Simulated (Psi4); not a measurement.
# COF2 (carbonyl fluoride), step by step

We compute a geometry optimisation (BLYP-D3(BJ)/6-31G*), then vibrational wavenumbers, then the excited states (TDA-BLYP/6-31G*) of COF2 (carbonyl fluoride). 

The results are computed with Psi4 1.11.

**The experiment to reproduce.**

NIST CCCBDB quotes, for the gas: dipole moment 0.95 D.

The runs below are set against these values where they give the same quantity.

### Step 1. The molecule

COF2: 4 atoms, total charge 0, spin state singlet. SMILES: `O=C(F)F`. The coordinates come from a PBE0-D4/def2-TZVP relaxation. The run starts from this shape.

Bond lengths: O1–C2 1.169 Å, C2–F3 1.309 Å, C2–F4 1.309 Å. Angles: O1–C2–F3 126.1°, O1–C2–F4 126.1°, F3–C2–F4 107.8°.

### Step 2. A geometry optimisation at BLYP-D3(BJ)/6-31G(d) (density fitting, Cartesian functions) (run 1)

Input file input.dat:

```
memory 1600 mb

molecule system {
  0 1
  O     -1.242660    -0.157400     0.153910
  C     -0.091830    -0.011630     0.011370
  F      0.845490    -0.826670     0.424670
  F      0.488990     0.995700    -0.589960
  symmetry c1
}

set {
  geom_maxiter 60
}

E, wfn = opt("blyp-d3(bj)/6-31G*", return_wfn=True)
print_variables()
```

The run is started by

```console
$ psi4 -i input.dat -o output.dat -n 1
```

output.dat:

```text
[...]
  Running in c1 symmetry.
[...]
  Nuclear repulsion =  120.136422940772235
[...]
  Multiplicity = 1
[...]
  Nalpha       = 16
  Nbeta        = 16
[...]
    Number of basis functions: 60
[...]
   @DF-RKS iter   1:  -312.79452429220254    5.23461e-02   1.20305e-02 DIIS/ADIIS
[...]
   @DF-RKS iter   8:  -312.98156866475819   -4.54747e-13   2.40595e-09 DIIS
[...]
    Orbital Energies [Eh]
    ---------------------
    Doubly Occupied:
       1A    -24.368858     2A    -24.368851     3A    -18.845924
       4A    -10.173641     5A     -1.198514     6A     -1.134681
       7A     -0.998290     8A     -0.603969     9A     -0.536061
      10A     -0.488033    11A     -0.460198    12A     -0.394887
      13A     -0.394274    14A     -0.375960    15A     -0.336274
      16A     -0.289687
[...]
  @DF-RKS Final Energy:  -312.98156866475819
   => Energetics <=
    Nuclear Repulsion Energy =            117.3750262324326883
    One-Electron Energy =                -665.7454345991984610
    Two-Electron Energy =                 270.2390589698460417
    DFT Exchange-Correlation Energy =     -34.8473307607157352
    Empirical Dispersion Energy =          -0.0028885071226941
    VV10 Nonlocal Energy =                  0.0000000000000000
    Total Energy =                       -312.9815686647581856
[...]
  -Total Gradient:
     Atom            X                  Y                   Z
    ------   -----------------  -----------------  -----------------
       1        0.000185923018     0.000045596935     0.000016606093
       2        0.000083044853    -0.000044688448    -0.000109801922
       3        0.000064145215     0.000025027387     0.000023413060
       4        0.000063913804     0.000025716256     0.000023034513
[...]
```

The script printed:

```text
Optimizer: Optimization complete!
```

Run time: 31 s. Hardware: 1 thread of Intel Xeon Platinum 8259CL at 2.50GHz (Skylake/Cascade Lake), shared host; peak memory 0.39 GiB.

The path in brief:

| step | energy from the first frame kept (eV) | largest force (eV/Å) |
| --- | --- | --- |
| 0 | 0.0000 | 2.7552 |
| 1 | -0.0846 | 0.2518 |
| 2 | -0.0865 | 0.1317 |
| 3 | -0.0865 | 0.0882 |
| 4 | -0.0759 | 0.9185 |
| 5 | -0.0858 | 0.1773 |
| 6 | -0.0867 | 0.0099 |

After the run. Bond lengths: O1–C2 1.193 Å, C2–F3 1.342 Å, C2–F4 1.342 Å. Angles: O1–C2–F3 126.2°, O1–C2–F4 126.2°, F3–C2–F4 107.6°.

### Step 3. Vibrational wavenumbers at BLYP-D3(BJ)/6-31G(d) (density fitting, Cartesian functions) (run 2)

Input file cf2o.in:

```
memory 1600 mb

molecule {
  O
  C 1 R2
  F 2 R3 1 A3
  F 2 R4 1 A4 3 D4

  R2 = 1.192588
  R3 = 1.341977
  A3 = 126.20761
  R4 = 1.341975
  A4 = 126.20772
  D4 = -179.94478
}

set {
  basis 6-31G*
  reference rks
  t 600.0
  rotational_symmetry_number 1
}

E, wfn = frequencies('blyp-d3bj', return_wfn=True)
print_variables()
```

The run is started by

```console
$ psi4 -i cf2o.in -o cf2o.out -n 1
```

cf2o.out:

```text
[...]
  Running in c1 symmetry.
[...]
  Nuclear repulsion =  117.375042301811831
[...]
  Multiplicity = 1
[...]
  Nalpha       = 16
  Nbeta        = 16
[...]
    Number of basis functions: 60
[...]
   @DF-RKS iter   1:  -312.80003218424190   -7.05170e-02   1.19064e-02 ADIIS/DIIS
[...]
   @DF-RKS iter  12:  -312.98156842553999   -1.02318e-12   9.30852e-10 DIIS
[...]
  @DF-RKS Final Energy:  -312.98156842553999
   => Energetics <=
    Nuclear Repulsion Energy =            117.3750416749508929
    One-Electron Energy =                -665.7454637333944447
    Two-Electron Energy =                 270.2390730981972524
    DFT Exchange-Correlation Energy =     -34.8473309581479853
    Empirical Dispersion Energy =          -0.0028885071457008
    VV10 Nonlocal Energy =                  0.0000000000000000
    Total Energy =                       -312.9815684255399901
[...]
  -Total Gradient:
     Atom            X                  Y                   Z
    ------   -----------------  -----------------  -----------------
       1       -0.000045439504     0.000088798084     0.000186900716
       2        0.000113687466     0.000153039018     0.000089810252
       3       -0.000035515604    -0.000075070616     0.000209679864
       4       -0.000035621957    -0.000078893655    -0.000092410114
[...]
  ==> Harmonic Vibrational Analysis <==
[...]
  Freq [cm^-1]                 548.3454            586.9340            723.7109
[...]
  IR activ [km/mol]             3.7870              3.3592             23.7198
[...]
  Freq [cm^-1]                 918.3448           1190.3241           1906.5692
[...]
  IR activ [km/mol]            44.4444             368.8669            357.2207
[...]
  Total E_0, Enthalpy at 0 [K]                                                         -312.96818619 [Eh]
[...]
```

The script printed:

```text
Warning: used thermodynamics relations inappropriate for low-frequency modes: ['548.3454' '586.9340']
```

Run time: 65 s. Hardware: 1 thread of Intel Xeon Platinum 8259CL at 2.50GHz (Skylake/Cascade Lake), shared host; peak memory 0.38 GiB.

### Step 4. The vertical excitations at TDA-BLYP/6-31G(d) (density fitting, Cartesian functions, save jk yes) (run 3)

Input file job.in:

```
memory 1.6 GB

molecule molecule1 {
  O
  C 1 1.192588
  F 2 1.341977 1 126.20761
  F 2 1.341975 1 126.20772 3 -179.94478
  symmetry c1
}

set globals {
  basis 6-31G*
  save_jk true
}

from psi4.driver.procrouting.response.scf_response import tdscf_excitations
energy_value, wavefunction = energy("blyp", return_wfn=True)
states = tdscf_excitations(wavefunction, states=6, tda=True)
```

The run is started by

```console
$ psi4 -n 1 job.in job.out
```

job.out:

```text
[...]
  Running in c1 symmetry.
[...]
  Nuclear repulsion =  117.375042301811831
[...]
  Multiplicity = 1
[...]
  Nalpha       = 16
  Nbeta        = 16
[...]
    Number of basis functions: 60
[...]
   @DF-RKS iter   1:  -312.79714367706742   -7.05170e-02   1.19064e-02 DIIS/ADIIS
[...]
   @DF-RKS iter   9:  -312.97868015751897   -2.37037e-09   2.22702e-07 DIIS
[...]
  @DF-RKS Final Energy:  -312.97868015751897
   => Energetics <=
    Nuclear Repulsion Energy =            117.3750423018118312
    One-Electron Energy =                -665.7454618753997693
    Two-Electron Energy =                 270.2390676292623084
    DFT Exchange-Correlation Energy =     -34.8473282131933786
    Empirical Dispersion Energy =           0.0000000000000000
    VV10 Nonlocal Energy =                  0.0000000000000000
    Total Energy =                       -312.9786801575189656
[...]
 Multipole Moments:
 ------------------------------------------------------------------------------------
     Multipole            Electronic (a.u.)      Nuclear  (a.u.)        Total (a.u.)
 ------------------------------------------------------------------------------------
 L = 1.  Multiply by 2.5417464519 to convert [e a0] to [Debye]
 Dipole X            :         -0.0002505            0.0004191            0.0001686
 Dipole Y            :          0.0000049            0.0000015            0.0000064
 Dipole Z            :          1.6179825           -1.1863777            0.4316048
 Magnitude           :                                                    0.4316048
[...]
                                    Excitation Energy         Total Energy        Oscillator Strength             Rotatory Strength
[...]
Excited State    1 (1 A):   0.24382 au   186.87 nm f = 0.0000
[...]
Excited State    3 (1 A):   0.33940 au   134.25 nm f = 0.0051
[...]
```

It took 10 s on 1 thread of Intel Xeon Platinum 8259CL at 2.50GHz (Skylake/Cascade Lake), shared host; peak memory 0.36 GiB.

The roots found:

| excited state | energy (eV) | strength | label |
| --- | --- | --- | --- |
| 1 | 6.635 | 0.0000 | A 1 |
| 2 | 8.877 | 0.0000 | A 1 |
| 3 | 9.236 | 0.0051 | A 1 |
| 4 | 9.539 | 0.0030 | A 1 |
| 5 | 9.903 | 0.1249 | A 1 |
| 6 | 10.362 | 0.0494 | A 1 |

### Step 5. Outcome

| quantity | value |
| --- | --- |
| run 1, BLYP-D3(BJ)/6-31G*: total energy at the end | -312.98157 Eh |
| run 1, BLYP-D3(BJ)/6-31G*: dipole moment | 1.10 D |
| run 1, BLYP-D3(BJ)/6-31G*: HOMO energy | -7.88 eV |
| run 1, BLYP-D3(BJ)/6-31G*: LUMO energy | -1.43 eV |
| run 1, BLYP-D3(BJ)/6-31G*: HOMO–LUMO gap | 6.45 eV |
| run 1, BLYP-D3(BJ)/6-31G*: dispersion energy | -7.58 kJ/mol |
| run 2, BLYP-D3(BJ)/6-31G*: lowest harmonic wavenumber | 548 cm⁻¹ |
| run 2, BLYP-D3(BJ)/6-31G*: highest harmonic wavenumber | 1907 cm⁻¹ |
| run 2, BLYP-D3(BJ)/6-31G*: zero-point energy | 35.1 kJ/mol |
| run 3, TDA-BLYP/6-31G*: ground-state or mean-field energy | -312.97868 Eh |
| run 3, TDA-BLYP/6-31G*: dipole moment (BLYP Kohn–Sham density) | 1.10 D |
| run 3, TDA-BLYP/6-31G*: HOMO energy (BLYP Kohn–Sham orbitals) | -7.88 eV |
| run 3, TDA-BLYP/6-31G*: LUMO energy (BLYP Kohn–Sham orbitals) | -1.43 eV |
| run 3, TDA-BLYP/6-31G*: HOMO–LUMO gap (BLYP Kohn–Sham orbitals) | 6.45 eV |
| run 3, TDA-BLYP/6-31G*: lowest excitation energy | 6.63 eV |

**Reading.** The program (run 2, BLYP-D3(BJ)/6-31G*) took a symmetry number of 1 where this shape has 2, so the entropy in its output is too high by R ln(2/1) = 1.38 cal/(mol K). The optimisation (run 1, BLYP-D3(BJ)/6-31G*) took 7 steps and changed the energy by -0.087 eV. All 6 modes (run 2, BLYP-D3(BJ)/6-31G*) are real, so the shape is a minimum at this level. At BLYP-D3(BJ)/6-31G*: The measured dipole moment is 0.95 D (NIST CCCBDB); the computed value is 0.15 D (15 %) too high. The brightest of the 6 transitions from the ground state lies at 9.90 eV (125 nm, f = 0.125); the lowest, at 6.63 eV, has f = 0.000. The basis has no diffuse functions, so Rydberg states are missing or pushed up, and the true lowest state may lie lower.
